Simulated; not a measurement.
# AlBH2 (triplet): correlated methods under varied settings at scale of all distances = 1.122

Aim: run AlBH2 (triplet) at one geometry under a spread of methods and options, and see what each costs and gives.

Method: the settings change from run to run; program: unnamed code, Gaussian basis.

17 further runs of the same task are left out: 16 that didn't finish, 1 set aside as unsound or not needed.

### 1 The system

The geometry derives from a PBE0/def2-TZVP stationary point (not a proven minimum). All distances are scaled together.

4 atoms, charge 0, spin multiplicity 3.

Atoms are counted from 1 here; the program's logs count them from 0.

Bond lengths: B1–Al2 2.142 Å, B1–H3 1.327 Å, Al2–H4 1.762 Å. Angles: Al2–B1–H3 180.0°, B1–Al2–H4 180.0°.

### 2 NEVPT4(SD)(2,7)/6-31G

Contents of in.yaml:

```yaml
crystal:
  periodic: [false, false, false]
  atoms:
    - {symbol: B, position_ang: [0.000000, 0.000000, 1.179591]}
    - {symbol: Al, position_ang: [0.000000, 0.000000, -0.962097]}
    - {symbol: H, position_ang: [0.000000, 0.000000, 2.507016]}
    - {symbol: H, position_ang: [0.000000, 0.000000, -2.724510]}
basis:
  gaussian: {orbitals: 6-31G}
magnetization: {spin_polarized: false, initial_magnetization: 2}
correlation: {method: fic_nevpt4_sd, electrons: outside_noble_gas, active_space: {window: {electrons: 2, orbitals: 7}, states: [{multiplicity: 3, weights: [1, 0.5, 0.5]}], root: 1}}
```

Command:

```
dft run in.yaml --threads 1 --pin off --events-out ev --progress --plain --max-ram 2393MiB
```

Log:

```text
Functional definition: HF
  name "HF"
  cite "Fock, Z. Phys. 61, 126 (1930) doi:10.1007/BF01340294"
  parent pbe
  exchange = exact_x
  correlation = 0
541 factors; integrals over basis functions are off by at most 1.0e-7 eV
mean field evaluation 1: about -7280.2034 eV, gradient 9.2e0 eV
mean field evaluation 2: about -7280.2061 eV, gradient 9.3e0 eV
mean field evaluation 4: about -7280.9832 eV, gradient 8.6e-1 eV
mean field evaluation 8: about -7280.9884 eV, gradient 1.2e-5 eV
mean field evaluation 16: about -7280.9812 eV, gradient 1.6e-1 eV
mean field -7280.98837406 eV, -267.5713875155 hartree, gradient 4.8e-6 eV, S^2 2.000000; 2 other end points of the search recorded, 0 dependent functions left out
reference -7280.98837406 eV, -267.5713875155 hartree; 11, 9 occupied and 15, 17 virtual orbitals, 541 factors
state -7281.36429996 eV, -267.5852025375 hartree
state -7279.34012159 eV, -267.5108153543 hartree
state -7279.33555748 eV, -267.5106476264 hartree
state -7281.36429996 eV, -267.5852025375 hartree; corrected -7283.97308152 eV, -267.6810734916 hartree
state -7279.34012159 eV, -267.5108153543 hartree; corrected -7282.00452463 eV, -267.6087303602 hartree
state -7279.33555748 eV, -267.5106476264 hartree; corrected -7282.00773327 eV, -267.6088482754 hartree
WARN: 1 active orbitals are nearly empty or full. The corrections depend on them more than the energy does, and are more stable in an active space without them
Total energy: -7282.00452463 eV, -267.6087303602 hartree
```

It took 3 s on 1 thread of Arm Neoverse N1, shared host.

From the report: 29 determinants; active occupations (of the averaged states) 0.72, 0.72, 0.50, 0.03, 0.03, 0.00, 0.00. The report marks this result as in doubt.

### 3 HF/def2-mTZVP

Contents of in.yaml:

```yaml
crystal:
  periodic: [false, false, false]
  atoms:
    - {symbol: B, position_ang: [0.000000, 0.000000, 1.179591]}
    - {symbol: Al, position_ang: [0.000000, 0.000000, -0.962097]}
    - {symbol: H, position_ang: [0.000000, 0.000000, 2.507016]}
    - {symbol: H, position_ang: [0.000000, 0.000000, -2.724510]}
basis:
  gaussian: {orbitals: def2-mTZVP}
magnetization: {spin_polarized: true, initial_magnetization: 2}
hamiltonian: {xc: hf}
output: {forces: true, orbitals: {seedname: orbitals}}
```

Same command.

Log (excerpt; [...] marks lines left out):

```text
Functional definition: HF
  name "HF"
  cite "Fock, Z. Phys. 61, 126 (1930) doi:10.1007/BF01340294"
  parent pbe
[...]
439 factors; integrals over basis functions are off by at most 1.1e-3 eV
[...]
mean field -7282.16248437 eV, -267.6145352734 hartree, gradient 9.9e-6 eV, S^2 2.029870; 2 other end points of the search recorded, 0 dependent functions left out
[...]
reference -7282.16248437 eV, -267.6145352734 hartree; 11, 9 occupied and 36, 38 virtual orbitals, 439 factors
Total energy: -7282.16248437 eV, -267.6145352734 hartree
Atom 0 at     0.000000     0.000000     1.179591 Å, force    -0.000000    -0.000000    -0.691958 eV/Å
Atom 1 at     0.000000     0.000000    -0.962097 Å, force     0.000000     0.000000     1.463933 eV/Å
Atom 2 at     0.000000     0.000000     2.507016 Å, force     0.000000     0.000000    -2.983747 eV/Å
Atom 3 at     0.000000     0.000000    -2.724510 Å, force    -0.000000    -0.000000     2.211773 eV/Å
Dipole moment:    -0.000000     0.000000    -0.471658 e Å
```

It took 1.2 s on 1 thread of Arm Neoverse N1, shared host.

From the report: ⟨S²⟩ of the determinant 2.030 (pure triplet: 2.00).

### 4 CCSDT(Q)/B on ROHF/6-31G

in.yaml, as its differences from that of step 3:

```diff
@@ -8,5 +8,4 @@
 basis:
-  gaussian: {orbitals: def2-mTZVP}
-magnetization: {spin_polarized: true, initial_magnetization: 2}
-hamiltonian: {xc: hf}
-output: {forces: true, orbitals: {seedname: orbitals}}
+  gaussian: {orbitals: 6-31G}
+magnetization: {spin_polarized: false, initial_magnetization: 2}
+correlation: {method: ccsdt_q_b, electrons: valence, diis_vectors: 2}
```

The command is unchanged.

Log (excerpt; [...] marks lines left out):

```text
Functional definition: HF
  name "HF"
  cite "Fock, Z. Phys. 61, 126 (1930) doi:10.1007/BF01340294"
  parent pbe
[...]
541 factors; integrals over basis functions are off by at most 1.0e-7 eV
[...]
mean field -7280.98837406 eV, -267.5713875155 hartree, gradient 4.8e-6 eV, S^2 2.000000; 5 other end points of the search recorded, 0 dependent functions left out
determinant -7280.98837406 eV, -267.5713875155 hartree, with singles and doubles -7284.05486423 eV, -267.6840789506 hartree
determinant -7279.28848415 eV, -267.5089177136 hartree, with singles and doubles -7282.08728596 eV, -267.6117717828 hartree
determinant -7279.12820466 eV, -267.5030275511 hartree, with singles and doubles -7281.73871141 eV, -267.5989619044 hartree
determinant -7277.62420687 eV, -267.4477566516 hartree, with singles and doubles -7281.31731540 eV, -267.5834758870 hartree
6 core orbitals not correlated: weight in the atoms' cores, before any rotation towards them, 1.000 or more for the frozen orbitals, at most 0.000 for the correlated occupied ones
reference -7280.98837406 eV, -267.5713875155 hartree; 5, 3 occupied and 15, 17 virtual orbitals, 541 factors
second order -2.23612215 eV of doubles, -0.04288087 eV of singles
cycle   1  -2.75885614 eV  change   -4.8e-1 eV  update   8.3e-2
[...]
cycle  25  -3.20235162 eV  change   -3.0e-7 eV  update   9.8e-7
perturbative correction -0.01001374 eV, -0.0003679983 hartree
Total energy: -7284.20073942 eV, -267.6894397652 hartree
```

It took 6 s on 1 thread of Arm Neoverse N1, shared host.

From the report: correlation -3.2124 eV; T1 0.028; largest double amplitude 0.14.

### 5 CCSDT(Q)/B on UHF/6-31G

in.yaml, as its differences from that of step 4:

```diff
@@ -9,3 +9,5 @@
   gaussian: {orbitals: 6-31G}
-magnetization: {spin_polarized: false, initial_magnetization: 2}
-correlation: {method: ccsdt_q_b, electrons: valence, diis_vectors: 2}
+magnetization: {spin_polarized: true, initial_magnetization: 2}
+correlation: {method: ccsdt_q_b, electrons: valence}
+scf: {omitted_lower_state_checks: [cluster_reference]}
+output: {forces: true}
```

Launched as before.

Log (excerpt; [...] marks lines left out):

```text
Functional definition: HF
  name "HF"
  cite "Fock, Z. Phys. 61, 126 (1930) doi:10.1007/BF01340294"
  parent pbe
[...]
541 factors; integrals over basis functions are off by at most 1.0e-7 eV
[...]
mean field -7281.10046799 eV, -267.5755068916 hartree, gradient 2.8e-6 eV, S^2 2.037970; 2 other end points of the search recorded, 0 dependent functions left out
6 core orbitals not correlated: weight in the atoms' cores, before any rotation towards them, 1.000 or more for the frozen orbitals, at most 0.000 for the correlated occupied ones
reference -7281.10046799 eV, -267.5755068916 hartree; 5, 3 occupied and 15, 17 virtual orbitals, 541 factors
second order -2.21007162 eV of doubles, -0.00000000 eV of singles
cycle   1  -2.65996273 eV  change   -4.5e-1 eV  update   8.1e-2
[...]
cycle  20  -3.09055092 eV  change   -9.2e-8 eV  update   1.2e-7
perturbative correction -0.00998197 eV, -0.0003668304 hartree
[...]
Total energy: -7284.20100088 eV, -267.6894493736 hartree
Atom 0 at     0.000000     0.000000     1.179591 Å, force    -0.000000    -0.000000    -0.030999 eV/Å
Atom 1 at     0.000000     0.000000    -0.962097 Å, force    -0.000000     0.000000     0.932397 eV/Å
Atom 2 at     0.000000     0.000000     2.507016 Å, force     0.000000     0.000000    -2.274570 eV/Å
Atom 3 at     0.000000     0.000000    -2.724510 Å, force    -0.000000    -0.000000     1.373173 eV/Å
Dipole moment:    -0.000000    -0.000000    -0.214597 e Å
Checks for a lower state left out: cluster_reference
```

Wall time 21 s (1 thread of Arm Neoverse N1, shared host).

From the report: ⟨S²⟩ of the determinant 2.038 (pure triplet: 2.00); correlation -3.1005 eV; T1 0.020; largest double amplitude 0.14.

### 6 CCSDT(Q)/6-31G*

in.yaml, as its differences from that of step 5:

```diff
@@ -8,6 +8,7 @@
 basis:
-  gaussian: {orbitals: 6-31G}
+  gaussian: {orbitals: "6-31G*"}
 magnetization: {spin_polarized: true, initial_magnetization: 2}
-correlation: {method: ccsdt_q_b, electrons: valence}
-scf: {omitted_lower_state_checks: [cluster_reference]}
+hamiltonian: {xc: {name: r2SCAN}}
+correlation: {method: ccsdt_q, electrons: outside_noble_gas, diis_vectors: 12}
+accuracy: high
 output: {forces: true}
```

Same command.

Log (excerpt; [...] marks lines left out):

```text
Functional definition: r2SCAN
  name "r2SCAN"
  cite "Furness, Kaplan, Ning, Perdew & Sun, J. Phys. Chem. Lett. 11, 8208 (2020) doi:10.1021/acs.jpclett.0c02405"
  cite "Furness, Kaplan, Ning, Perdew & Sun, J. Phys. Chem. Lett. 11, 9248 (2020) doi:10.1021/acs.jpclett.0c03077"
  parent r2scan
[...]
701 factors; integrals over basis functions are off by at most 3.4e-9 eV
[...]
mean field -7299.58723556 eV, -268.2548830689 hartree, gradient 9.1e-8 eV, S^2 2.024516; 2 other end points of the search recorded, 0 dependent functions left out
6 core orbitals not correlated: weight in the atoms' cores, before any rotation towards them, 1.000 or more for the frozen orbitals, at most 0.000 for the correlated occupied ones
reference -7281.32332428 eV, -267.5836967092 hartree; 5, 3 occupied and 27, 29 virtual orbitals, 701 factors
second order -3.24941331 eV of doubles, -0.16384292 eV of singles
cycle   1  -3.76193858 eV  change   -3.5e-1 eV  update   8.1e-2
[...]
cycle  28  -4.23224150 eV  change  -3.5e-10 eV  update  4.7e-10
perturbative correction -0.01445428 eV, -0.0005311849 hartree
[...]
Total energy: -7285.57002006 eV, -267.7397599006 hartree
Atom 0 at     0.000000     0.000000     1.179591 Å, force     0.000000     0.000000    -0.463867 eV/Å
Atom 1 at     0.000000     0.000000    -0.962097 Å, force     0.000000    -0.000000     1.316374 eV/Å
Atom 2 at     0.000000     0.000000     2.507016 Å, force    -0.000000    -0.000000    -2.514839 eV/Å
Atom 3 at     0.000000     0.000000    -2.724510 Å, force    -0.000000     0.000000     1.662332 eV/Å
Dipole moment:    -0.000000    -0.000000    -0.212703 e Å
```

It took 2.9 min on 1 thread of Arm Neoverse N1, shared host; peak memory 1.1 GiB.

From the report: ⟨S²⟩ of the determinant 2.025 (pure triplet: 2.00); correlation -4.2467 eV; T1 0.015; largest double amplitude 0.14. The orbitals are Kohn-Sham ones, so correlation energy and T1 don't compare with those on Hartree-Fock orbitals.

### 7 The runs in one table

Where basis and cores are those of an earlier FCI/6-31G run (-7284.2043 eV), and the state is the same kind, the miss against it is given. † marks a result that the program doubts.

```tsv
level	correlated	functions	energy (eV)	from FCI (meV)	time
NEVPT4(SD)(2,7)/6-31G (excited root 1 of an average) †	outside noble gas	26	-7282.0045		3 s
HF/def2-mTZVP		47	-7282.1625		1.2 s
CCSDT(Q)/B on ROHF/6-31G	valence	26	-7284.2007	3.6	6 s
CCSDT(Q)/B on UHF/6-31G	valence	26	-7284.2010	3.3	21 s
CCSDT(Q)/6-31G* (on r2SCAN orbitals)	outside noble gas	38	-7285.5700		2.9 min
```

### 8 Outcome

```
quantity                                          value
    runs                                              5
quickest                           HF/def2-mTZVP, 1.2 s
 slowest  CCSDT(Q)/6-31G* (on r2SCAN orbitals), 2.9 min
```

**Reading.** Total energies in different bases, with other cores or another treatment of relativity can't be set against each other. CCSDT(Q)/6-31G* (on r2SCAN orbitals) took 147 times as long as HF/def2-mTZVP; the jobs differ in more than the method. Among the correlated runs with a miss given, it spans +3 to +4 meV.
